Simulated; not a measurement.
Problem. TiAl (L1₀ or tetragonal B2, P4/mmm) is relaxed with LDA in a plane-wave PAW code. What lattice parameters of the conventional cell result?

Solution. a = 2.765 Å, c = 4.004 Å.

Measured, for comparison: c (Å) 4.077 [temperature not stated; as given in Rajendra R. Zope, Y. Mishin, Physical review. B, Condensed matter (2003), arXiv:cond-mat/0306298] against 4.004. The calculation is for a static lattice.

Symmetry was held in the LDA relaxation; of distortions, only those at the zone centre were tested. No spin polarisation was allowed. Axis ratios of metals converge slowly with the k-mesh, so a and c are less sure than the volume.

Potentials: the later of the program's two PAW sets.
